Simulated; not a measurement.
**MgH2 (triplet): one geometry, many settings at angle H2–Mg1–H3 = 137.6°**

What do other methods and options give for MgH2 (triplet) at this geometry, and how long do they take?

Method: the settings change from run to run; program: unnamed code, Gaussian basis.

12 further runs of the same task are left out: 1 for a known fault of the program, 9 that didn't finish, 2 set aside as unsound or not needed. Runs told in other sessions of the task aren't counted.

## Step 1: The system

The geometry derives from a PBE0/def2-TZVP stationary point (not a proven minimum). One angle is set to the value named; bond lengths are kept.

3 atoms, charge 0, spin multiplicity 3.

Atoms are counted from 1 here; the program's logs count them from 0.

Bond lengths: Mg1–H2 1.997 Å, Mg1–H3 1.997 Å. Angles: H2–Mg1–H3 137.6°.

## Step 2: MRCISD+Q(relaxed)(2,6)/6-31G

Contents of in.yaml:

```yaml
crystal:
  periodic: [false, false, false]
  atoms:
    - {symbol: Mg, position_ang: [0.000000, 0.000000, -0.055311]}
    - {symbol: H, position_ang: [0.000000, 1.861891, 0.666869]}
    - {symbol: H, position_ang: [0.000000, -1.861891, 0.666869]}
basis:
  gaussian: {orbitals: 6-31G, point_charges: [{charge: 1.00, position_ang: [4.295, -0.478, -0.200]}]}
magnetization: {spin_polarized: false, initial_magnetization: 2}
correlation: {method: fic_mrcisd_q_relaxed, electrons: valence, active_space: {window: {electrons: 2, orbitals: 6}}}
```

Launch:

```
dft run in.yaml --threads 1 --pin off --events-out ev --progress --plain --max-ram 2393MiB
```

The log of the run:

```text
Functional definition: HF
  name "HF"
  cite "Fock, Z. Phys. 61, 126 (1930) doi:10.1007/BF01340294"
  parent pbe
  exchange = exact_x
  correlation = 0
196 factors; integrals over basis functions are off by at most 1.3e-4 eV
mean field evaluation 1: about -5457.5996 eV, gradient 4.5e0 eV
mean field evaluation 2: about -5457.6185 eV, gradient 4.5e0 eV
mean field evaluation 4: about -5457.9056 eV, gradient 6.7e-1 eV
mean field evaluation 8: about -5457.9485 eV, gradient 6.1e-1 eV
mean field evaluation 16: about -5458.1907 eV, gradient 1.3e-6 eV
mean field evaluation 32: about -5456.1856 eV, gradient 4.4e0 eV
mean field -5458.19074329 eV, -200.5848101215 hartree, gradient 3.8e-6 eV, S^2 2.000000; 4 other end points of the search recorded, 0 dependent functions left out
reference -5458.19074329 eV, -200.5848101215 hartree; 8, 6 occupied and 9, 11 virtual orbitals, 196 factors
state -5458.19673123 eV, -200.5850301739 hartree
contracted CI cycle   1: correlation 0.00000000 eV, 0.0000000000 hartree, residual 5.68e0 eV
contracted CI cycle   2: correlation -0.83522895 eV, -0.0306940978 hartree, residual 2.28e0 eV
contracted CI cycle   3: correlation -1.01368847 eV, -0.0372523641 hartree, residual 1.47e0 eV
contracted CI cycle   4: correlation -1.10835367 eV, -0.0407312462 hartree, residual 1.14e0 eV
contracted CI cycle   5: correlation -1.16253587 eV, -0.0427224052 hartree, residual 8.47e-1 eV
contracted CI cycle   6: correlation -1.18302024 eV, -0.0434751921 hartree, residual 4.03e-1 eV
contracted CI cycle   7: correlation -1.18728574 eV, -0.0436319461 hartree, residual 1.87e-1 eV
contracted CI cycle   8: correlation -1.18831611 eV, -0.0436698116 hartree, residual 8.01e-2 eV
contracted CI cycle   9: correlation -1.18850574 eV, -0.0436767804 hartree, residual 4.35e-2 eV
contracted CI cycle  10: correlation -1.18855260 eV, -0.0436785025 hartree, residual 1.66e-2 eV
contracted CI cycle  11: correlation -1.18856168 eV, -0.0436788360 hartree, residual 8.61e-3 eV
contracted CI cycle  12: correlation -1.18856466 eV, -0.0436789456 hartree, residual 4.69e-3 eV
contracted CI cycle  13: correlation -1.18856544 eV, -0.0436789741 hartree, residual 2.29e-3 eV
contracted CI cycle  14: correlation -1.18856558 eV, -0.0436789793 hartree, residual 8.98e-4 eV
state -5458.19673123 eV, -200.5850301739 hartree; corrected -5459.76738884 eV, -200.6427507767 hartree
state -5458.12137785 eV, -200.5822609885 hartree
contracted CI cycle   1: correlation -0.00000000 eV, -0.0000000000 hartree, residual 5.71e0 eV
contracted CI cycle   2: correlation -0.85857685 eV, -0.0315521173 hartree, residual 2.35e0 eV
contracted CI cycle   3: correlation -1.05294187 eV, -0.0386949002 hartree, residual 1.55e0 eV
contracted CI cycle   4: correlation -1.16169018 eV, -0.0426913267 hartree, residual 1.22e0 eV
contracted CI cycle   5: correlation -1.22466526 eV, -0.0450056184 hartree, residual 9.16e-1 eV
contracted CI cycle   6: correlation -1.24855365 eV, -0.0458835003 hartree, residual 4.43e-1 eV
contracted CI cycle   7: correlation -1.25377920 eV, -0.0460755358 hartree, residual 1.99e-1 eV
contracted CI cycle   8: correlation -1.25500530 eV, -0.0461205940 hartree, residual 8.98e-2 eV
contracted CI cycle   9: correlation -1.25526023 eV, -0.0461299625 hartree, residual 4.97e-2 eV
contracted CI cycle  10: correlation -1.25533196 eV, -0.0461325988 hartree, residual 1.99e-2 eV
contracted CI cycle  11: correlation -1.25534637 eV, -0.0461331282 hartree, residual 1.07e-2 eV
contracted CI cycle  12: correlation -1.25535119 eV, -0.0461333054 hartree, residual 5.92e-3 eV
contracted CI cycle  13: correlation -1.25535252 eV, -0.0461333542 hartree, residual 3.06e-3 eV
contracted CI cycle  14: correlation -1.25535277 eV, -0.0461333633 hartree, residual 1.35e-3 eV
state -5458.12137785 eV, -200.5822609885 hartree; corrected -5459.84877635 eV, -200.6457417123 hartree
state -5458.12137785 eV, -200.5822609885 hartree; corrected -5459.84877635 eV, -200.6457417123 hartree
WARN: 2 active orbitals are nearly empty or full. The corrections depend on them more than the energy does, and are more stable in an active space without them
WARN: the results are in doubt because another end's mean lies 0.075 eV lower, and its corrected mean 0.081 eV higher
Total energy: -5459.84877635 eV, -200.6457417123 hartree
In doubt: another end's mean lies 0.075 eV lower, and its corrected mean 0.081 eV higher
```

Run time: 1.7 s. Hardware: 1 thread of INTEL XEON PLATINUM 8581C at 2.10GHz, shared host.

From the report: 36 determinants; active occupations 1.00, 1.00, 0.00, 0.00, 0.00, 0.00. Mind the lines of doubt at the end of the log.

## Step 3: CCSD on ROHF/def2-SVP

Contents of in.yaml:

```yaml
crystal:
  periodic: [false, false, false]
  atoms:
    - {symbol: Mg, position_ang: [0.000000, 0.000000, -0.055311]}
    - {symbol: H, position_ang: [0.000000, 1.861891, 0.666869]}
    - {symbol: H, position_ang: [0.000000, -1.861891, 0.666869]}
basis:
  gaussian: {orbitals: def2-SVP}
magnetization: {spin_polarized: false, initial_magnetization: 2}
correlation: {method: ccsd, electrons: outside_noble_gas}
```

Launched as before.

The log of the run:

```text
Functional definition: HF
  name "HF"
  cite "Fock, Z. Phys. 61, 126 (1930) doi:10.1007/BF01340294"
  parent pbe
  exchange = exact_x
  correlation = 0
246 factors; integrals over basis functions are off by at most 5.4e-4 eV
mean field evaluation 1: about -5455.9085 eV, gradient 4.3e0 eV
mean field evaluation 2: about -5455.9172 eV, gradient 4.3e0 eV
mean field evaluation 4: about -5456.1597 eV, gradient 2.2e-1 eV
mean field evaluation 8: about -5456.1606 eV, gradient 8.8e-2 eV
mean field evaluation 16: about -5456.1618 eV, gradient 7.6e-5 eV
mean field evaluation 32: about -5456.5916 eV, gradient 2.4e-5 eV
mean field evaluation 64: about -5455.8050 eV, gradient 3.0e0 eV
mean field evaluation 96: about -5456.2883 eV, gradient 3.7e0 eV
mean field evaluation 128: about -5453.9119 eV, gradient 2.7e-2 eV
mean field evaluation 160: about -5453.8984 eV, gradient 1.4e0 eV
mean field evaluation 192: about -5453.3902 eV, gradient 1.9e0 eV
mean field evaluation 224: about -5454.7995 eV, gradient 3.1e-4 eV
mean field evaluation 256: about -5456.1618 eV, gradient 1.3e-6 eV
mean field -5456.59158871 eV, -200.5260422745 hartree, gradient 2.8e-6 eV, S^2 2.000000; 15 other end points of the search recorded, 0 dependent functions left out
mean field evaluation 288: about -5456.7454 eV, gradient 3.9e-4 eV
determinant -5456.59158871 eV, -200.5260422745 hartree, with singles and doubles -5457.82111843 eV, -200.5712266582 hartree
determinant -5456.16177799 eV, -200.5102470220 hartree, with singles and doubles -5457.96747696 eV, -200.5766052352 hartree
determinant -5455.06975023 eV, -200.4701157420 hartree, with singles and doubles -5456.44184465 eV, -200.5205392818 hartree
determinant -5454.79950051 eV, -200.4601842478 hartree, with singles and doubles -5456.73982826 eV, -200.5314899776 hartree
determinant -5454.46352905 eV, -200.4478375244 hartree, with singles and doubles -5456.59967129 eV, -200.5263393037 hartree
determinant -5453.91194722 eV, -200.4275672661 hartree, with singles and doubles -5455.35432436 eV, -200.4805736482 hartree
determinant -5453.38681099 eV, -200.4082688657 hartree, with singles and doubles -5455.40659608 eV, -200.4824945986 hartree
determinant -5453.34414473 eV, -200.4067009095 hartree, with singles and doubles -5455.69901318 eV, -200.4932407286 hartree
determinant -5456.59158871 eV, -200.5260422745 hartree, with singles and doubles -5457.87656119 eV, -200.5732641420 hartree
determinant -5456.59158871 eV, -200.5260422745 hartree, with singles and doubles -5457.90162463 eV, -200.5741852067 hartree
determinant -5456.16177799 eV, -200.5102470220 hartree, with singles and doubles -5457.97932785 eV, -200.5770407471 hartree
5 core orbitals not correlated: weight in the atoms' cores, before any rotation towards them, 1.000 or more for the frozen orbitals, at most 0.000 for the correlated occupied ones
reference -5456.16177799 eV, -200.5102470220 hartree; 3, 1 occupied and 20, 22 virtual orbitals, 246 factors
second order -1.01643068 eV of doubles, -0.26108558 eV of singles
cycle   1  -1.41154832 eV  change   -3.7e-1 eV  update   7.9e-2
cycle   2  -1.73257384 eV  change   -3.2e-1 eV  update   4.6e-2
cycle   3  -1.77554555 eV  change   -4.3e-2 eV  update   2.1e-2
cycle   4  -1.81944930 eV  change   -4.4e-2 eV  update   1.0e-2
cycle   5  -1.80569835 eV  change    1.4e-2 eV  update   5.5e-3
cycle   6  -1.81996853 eV  change   -1.4e-2 eV  update   2.8e-3
cycle   7  -1.81580558 eV  change    4.2e-3 eV  update   1.4e-3
cycle   8  -1.81736392 eV  change   -1.6e-3 eV  update   7.3e-4
cycle   9  -1.81783259 eV  change   -4.7e-4 eV  update   2.6e-4
cycle  10  -1.81750106 eV  change    3.3e-4 eV  update   9.5e-5
cycle  11  -1.81754465 eV  change   -4.4e-5 eV  update   3.9e-5
cycle  12  -1.81755454 eV  change   -9.9e-6 eV  update   1.4e-5
cycle  13  -1.81754969 eV  change    4.8e-6 eV  update   5.4e-6
cycle  14  -1.81755278 eV  change   -3.1e-6 eV  update   2.1e-6
cycle  15  -1.81755320 eV  change   -4.1e-7 eV  update   9.3e-7
WARN: these amplitudes may be one of several solutions (largest doubles amplitude 0.16, level shift 3.87 eV)
Total energy: -5457.97933119 eV, -200.5770408699 hartree
```

It took 0.97 s on 1 thread of INTEL XEON PLATINUM 8581C at 2.10GHz, shared host.

From the report: correlation -1.8176 eV; T1 0.080; largest double amplitude 0.16. The report flags that the cluster equations may have other roots.

## Step 4: NEVPT4(SD)(2,4)/6-31G*

Edit in.yaml of step 3 so:

```diff
@@ -7,4 +7,6 @@
 basis:
-  gaussian: {orbitals: def2-SVP}
+  gaussian: {orbitals: "6-31G*"}
 magnetization: {spin_polarized: false, initial_magnetization: 2}
-correlation: {method: ccsd, electrons: outside_noble_gas}
+hamiltonian: {pseudopotentials: {relativity: scalar}}
+correlation: {method: fic_nevpt4_sd, electrons: valence, active_space: {window: {electrons: 2, orbitals: 4}, states: [{multiplicity: 3, weights: [1, 1]}], root: 1}}
+scf: {lower_state_search: light}
```

Same command.

The log of the run:

```text
Functional definition: HF
  name "HF"
  cite "Fock, Z. Phys. 61, 126 (1930) doi:10.1007/BF01340294"
  parent pbe
  exchange = exact_x
  correlation = 0
363 factors; integrals over basis functions are off by at most 2.3e-7 eV
mean field evaluation 1: about -5465.1625 eV, gradient 4.2e0 eV
mean field evaluation 2: about -5465.1787 eV, gradient 4.2e0 eV
mean field evaluation 4: about -5465.4146 eV, gradient 2.4e-1 eV
mean field evaluation 8: about -5465.4165 eV, gradient 5.7e-2 eV
mean field evaluation 16: about -5465.4170 eV, gradient 1.8e-4 eV
mean field evaluation 32: about -5465.1625 eV, gradient 4.2e0 eV
mean field -5465.79666081 eV, -200.8643224347 hartree, gradient 3.1e-6 eV, S^2 2.000000; 7 other end points of the search recorded, 0 dependent functions left out
mean field evaluation 64: about -5465.4170 eV, gradient 5.4e-6 eV
reference -5465.41697565 eV, -200.8503692624 hartree; 8, 6 occupied and 15, 17 virtual orbitals, 363 factors
state -5465.77999761 eV, -200.8637100733 hartree
state -5464.20287489 eV, -200.8057518823 hartree
state -5465.77999761 eV, -200.8637100733 hartree; corrected -5466.88824825 eV, -200.9044375331 hartree
state -5464.20287489 eV, -200.8057518823 hartree; corrected -5465.47667547 eV, -200.8525631902 hartree
Total energy: -5465.47667547 eV, -200.8525631902 hartree
Relativity: scalar
```

It took 0.85 s on 1 thread of INTEL XEON PLATINUM 8581C at 2.10GHz, shared host.

From the report: 8 determinants; active occupations (of the averaged states) 1.00, 0.50, 0.50, 0.00.

## Step 5: CCSD on UHF/6-31++G**

Contents of in.yaml:

```yaml
crystal:
  periodic: [false, false, false]
  atoms:
    - {symbol: Mg, position_ang: [0.000000, 0.000000, -0.055311]}
    - {symbol: H, position_ang: [0.000000, 1.861891, 0.666869]}
    - {symbol: H, position_ang: [0.000000, -1.861891, 0.666869]}
basis:
  gaussian: {orbitals: "6-31++G**"}
magnetization: {spin_polarized: true, initial_magnetization: 2}
correlation: {method: ccsd, electrons: outside_noble_gas}
accuracy: high
```

The command is unchanged.

The log of the run:

```text
Functional definition: HF
  name "HF"
  cite "Fock, Z. Phys. 61, 126 (1930) doi:10.1007/BF01340294"
  parent pbe
  exchange = exact_x
  correlation = 0
586 factors; integrals over basis functions are off by at most 3.1e-9 eV
mean field evaluation 1: about -5457.7015 eV, gradient 4.5e0 eV
mean field evaluation 2: about -5457.7152 eV, gradient 4.5e0 eV
mean field evaluation 4: about -5458.3408 eV, gradient 9.6e-1 eV
mean field evaluation 8: about -5458.3964 eV, gradient 1.8e-2 eV
mean field evaluation 16: about -5458.3964 eV, gradient 1.1e-3 eV
mean field evaluation 32: about -5458.3967 eV, gradient 6.7e-2 eV
mean field evaluation 64: about -5457.7015 eV, gradient 4.5e0 eV
mean field evaluation 96: about -5456.8471 eV, gradient 2.0e0 eV
mean field evaluation 128: about -5453.9572 eV, gradient 3.1e0 eV
mean field evaluation 160: about -5455.9182 eV, gradient 2.8e0 eV
mean field evaluation 192: about -5456.6718 eV, gradient 3.2e-2 eV
mean field evaluation 224: about -5455.0785 eV, gradient 1.1e-3 eV
mean field evaluation 256: about -5455.0836 eV, gradient 7.4e-1 eV
mean field evaluation 288: about -5456.6379 eV, gradient 1.6e-3 eV
mean field evaluation 320: about -5455.1622 eV, gradient 2.1e0 eV
mean field evaluation 352: about -5456.6046 eV, gradient 1.1e-1 eV
mean field -5458.39695925 eV, -200.5923884183 hartree, gradient 3.7e-8 eV, S^2 2.146357; 11 other end points of the search recorded, 0 dependent functions left out
determinant -5458.39695925 eV, -200.5923884183 hartree, with singles and doubles -5459.60413932 eV, -200.6367514675 hartree
determinant -5458.39642771 eV, -200.5923688845 hartree, with singles and doubles -5459.61032511 eV, -200.6369787909 hartree
determinant -5456.67188371 eV, -200.5289930614 hartree, with singles and doubles -5458.42451814 eV, -200.5934011888 hartree
determinant -5456.63794798 eV, -200.5277459461 hartree, with singles and doubles -5458.13535787 eV, -200.5827747445 hartree
determinant -5455.08126828 eV, -200.4705390224 hartree, with singles and doubles -5456.04802093 eV, -200.5060665271 hartree
determinant -5455.07852813 eV, -200.4704383238 hartree, with singles and doubles -5457.19967854 eV, -200.5483891635 hartree
determinant -5458.39695925 eV, -200.5923884183 hartree, with singles and doubles -5459.61142151 eV, -200.6370190830 hartree
determinant -5458.39642771 eV, -200.5923688845 hartree, with singles and doubles -5459.61560436 eV, -200.6371727999 hartree
5 core orbitals not correlated: weight in the atoms' cores, before any rotation towards them, 1.000 or more for the frozen orbitals, at most 0.000 for the correlated occupied ones
reference -5458.39642771 eV, -200.5923688845 hartree; 3, 1 occupied and 27, 29 virtual orbitals, 586 factors
second order -0.70258381 eV of doubles, -0.00000000 eV of singles
cycle   1  -0.88442119 eV  change   -2.2e-1 eV  update   6.8e-2
cycle   2  -1.13267948 eV  change   -2.5e-1 eV  update   4.6e-2
cycle   3  -1.18870299 eV  change   -5.6e-2 eV  update   1.9e-2
cycle   4  -1.21569296 eV  change   -2.7e-2 eV  update   7.6e-3
cycle   5  -1.21389762 eV  change    1.8e-3 eV  update   3.7e-3
cycle   6  -1.21837911 eV  change   -4.5e-3 eV  update   2.0e-3
cycle   7  -1.21948077 eV  change   -1.1e-3 eV  update   1.1e-3
cycle   8  -1.21866940 eV  change    8.1e-4 eV  update   4.7e-4
cycle   9  -1.21939152 eV  change   -7.2e-4 eV  update   1.4e-4
cycle  10  -1.21913711 eV  change    2.5e-4 eV  update   6.2e-5
cycle  11  -1.21917343 eV  change   -3.6e-5 eV  update   3.0e-5
cycle  12  -1.21917755 eV  change   -4.1e-6 eV  update   1.3e-5
cycle  13  -1.21917645 eV  change    1.1e-6 eV  update   4.6e-6
cycle  14  -1.21917560 eV  change    8.6e-7 eV  update   1.7e-6
cycle  15  -1.21917548 eV  change    1.2e-7 eV  update   6.6e-7
cycle  16  -1.21917567 eV  change   -1.9e-7 eV  update   2.3e-7
cycle  17  -1.21917572 eV  change   -5.3e-8 eV  update   1.1e-7
cycle  18  -1.21917577 eV  change   -5.0e-8 eV  update   5.9e-8
cycle  19  -1.21917578 eV  change   -1.2e-8 eV  update   3.8e-8
cycle  20  -1.21917581 eV  change   -2.7e-8 eV  update   2.9e-8
cycle  21  -1.21917576 eV  change    4.4e-8 eV  update   7.1e-8
cycle  22  -1.21917572 eV  change    4.0e-8 eV  update   3.2e-8
cycle  23  -1.21917571 eV  change    1.7e-8 eV  update   9.7e-9
cycle  24  -1.21917570 eV  change    8.3e-9 eV  update   3.7e-9
cycle  25  -1.21917570 eV  change    1.4e-9 eV  update   1.4e-9
cycle  26  -1.21917570 eV  change   4.3e-10 eV  update  7.2e-10
cycle  27  -1.21917570 eV  change  -1.1e-10 eV  update  3.5e-10
WARN: these amplitudes may be one of several solutions (largest doubles amplitude 0.10, level shift 0.89 eV)
Total energy: -5459.61560341 eV, -200.6371727649 hartree
```

It took 2 s on 1 thread of INTEL XEON PLATINUM 8581C at 2.10GHz, shared host.

From the report: ⟨S²⟩ of the determinant 2.158 (pure triplet: 2.00); correlation -1.2192 eV; T1 0.050; largest double amplitude 0.10. The report flags that the cluster equations may have other roots.

## Step 6: FCI/6-31++G**

Contents of in.yaml:

```yaml
crystal:
  periodic: [false, false, false]
  atoms:
    - {symbol: Mg, position_ang: [0.000000, 0.000000, -0.055311]}
    - {symbol: H, position_ang: [0.000000, 1.861891, 0.666869]}
    - {symbol: H, position_ang: [0.000000, -1.861891, 0.666869]}
basis:
  gaussian: {orbitals: "6-31++G**", point_charges: [{charge: 0.50, position_ang: [3.843, 0.357, -0.554]}]}
magnetization: {spin_polarized: false, initial_magnetization: 2}
correlation: {method: fci, electrons: outside_noble_gas}
```

Same command.

The log of the run:

```text
Functional definition: HF
  name "HF"
  cite "Fock, Z. Phys. 61, 126 (1930) doi:10.1007/BF01340294"
  parent pbe
  exchange = exact_x
  correlation = 0
520 factors; integrals over basis functions are off by at most 1.5e-7 eV
mean field evaluation 1: about -5457.5307 eV, gradient 4.9e0 eV
mean field evaluation 2: about -5457.5459 eV, gradient 4.9e0 eV
mean field evaluation 4: about -5457.9558 eV, gradient 5.2e-1 eV
mean field evaluation 8: about -5457.9657 eV, gradient 2.7e-1 eV
mean field evaluation 16: about -5458.3032 eV, gradient 3.5e-3 eV
mean field evaluation 32: about -5458.2732 eV, gradient 8.2e-4 eV
mean field -5458.30321055 eV, -200.5889432168 hartree, gradient 1.9e-6 eV, S^2 2.000000; 4 other end points of the search recorded, 0 dependent functions left out
mean field evaluation 64: about -5458.4995 eV, gradient 1.0e-1 eV
5 core orbitals not correlated: weight in the atoms' cores, before any rotation towards them, 1.000 or more for the frozen orbitals, at most 0.000 for the correlated occupied ones
reference -5458.30321055 eV, -200.5889432168 hartree; 3, 1 occupied and 27, 29 virtual orbitals, 520 factors
state -5459.73426005 eV, -200.6415333160 hartree
Total energy: -5459.73426005 eV, -200.6415333160 hartree
```

It took 0.94 s on 1 thread of INTEL XEON PLATINUM 8581C at 2.10GHz, shared host.

From the report: 189,225 determinants.

## Step 7: MP2 on ROHF/cc-pVDZ

Contents of in.yaml:

```yaml
crystal:
  periodic: [false, false, false]
  atoms:
    - {symbol: Mg, position_ang: [0.000000, 0.000000, -0.055311]}
    - {symbol: H, position_ang: [0.000000, 1.861891, 0.666869]}
    - {symbol: H, position_ang: [0.000000, -1.861891, 0.666869]}
basis:
  gaussian: {orbitals: cc-pVDZ}
magnetization: {spin_polarized: false, initial_magnetization: 2}
hamiltonian: {pseudopotentials: {relativity: none}}
correlation: {method: mp2, electrons: outside_noble_gas}
scf: {lower_state_search: light}
output: {forces: true}
```

The command is unchanged.

The log of the run:

```text
Functional definition: HF
  name "HF"
  cite "Fock, Z. Phys. 61, 126 (1930) doi:10.1007/BF01340294"
  parent pbe
  exchange = exact_x
  correlation = 0
248 factors; integrals over basis functions are off by at most 1.3e-3 eV
mean field evaluation 1: about -5457.8970 eV, gradient 4.4e0 eV
mean field evaluation 2: about -5457.9126 eV, gradient 4.4e0 eV
mean field evaluation 4: about -5458.1881 eV, gradient 2.8e-1 eV
mean field evaluation 8: about -5458.1895 eV, gradient 1.1e-1 eV
mean field evaluation 16: about -5458.1914 eV, gradient 1.4e-4 eV
mean field evaluation 32: about -5458.5864 eV, gradient 1.6e-5 eV
mean field -5458.58641953 eV, -200.5993509549 hartree, gradient 1.5e-6 eV, S^2 2.000000; 5 other end points of the search recorded, 0 dependent functions left out
mean field evaluation 64: about -5458.7579 eV, gradient 4.0e-4 eV
5 core orbitals not correlated: weight in the atoms' cores, before any rotation towards them, 1.000 or more for the frozen orbitals, at most 0.000 for the correlated occupied ones
reference -5458.58641953 eV, -200.5993509549 hartree; 3, 1 occupied and 20, 22 virtual orbitals, 248 factors
second order -0.76333857 eV of doubles, -0.02122145 eV of singles
the calculation of the forces begins
WARN: the results are in doubt because the forces break the atoms' symmetry
Total energy: -5459.37097955 eV, -200.6281830037 hartree
Atom 0 at     0.000000     0.000000    -0.055311 Å, force    -0.000000     2.377556    -0.927544 eV/Å
Atom 1 at     0.000000     1.861891     0.666869 Å, force     0.000000    -1.394521     0.002676 eV/Å
Atom 2 at     0.000000    -1.861891     0.666869 Å, force     0.000000    -0.983035     0.924869 eV/Å
Dipole moment:    -0.000000    -0.698470     0.362213 e Å
In doubt: the forces break the atoms' symmetry
```

It took 0.36 s on 1 thread of INTEL XEON PLATINUM 8581C at 2.10GHz, shared host.

The program marks this result as in doubt; its last lines say why.

(Continued in part 2 of 2.)

Hardware used for the timed runs behind this: one thread of Intel Xeon Platinum 8581C. The machines were shared with other jobs. The program was a development build.
